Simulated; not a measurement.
Task: BaF₂ (fluorite, space group No. 225) is relaxed with plane-wave PAW PBEsol. What lattice parameters of the conventional cell result?

Result: a = 6.137 Å.

Task: Is it a metal or does it have a gap at this level?

Result: A gap of 6.82 eV, indirect.

Measured, for comparison: gap (eV) 10.50 [temperature not stated; as given in Andrés Aguado, Andrés Ayuela, José M. López et al., Journal of the Physical Society of Japan (1999), arXiv:cond-mat/9901145] against 6.82 (6.81 with spin–orbit coupling); HSE06 8.89. The calculation is for a static lattice.

Space group Fm-3m (fluorite). The PBEsol relaxation kept the symmetry of its start. Scalar-relativistic: spin–orbit coupling is off unless named, which matters more the heavier the elements.

Potentials: the earlier of the program's two PAW sets. The files were generated under PBE; for other functionals the program regenerates the frozen cores, and for LDA and PBEsol the local potential too.
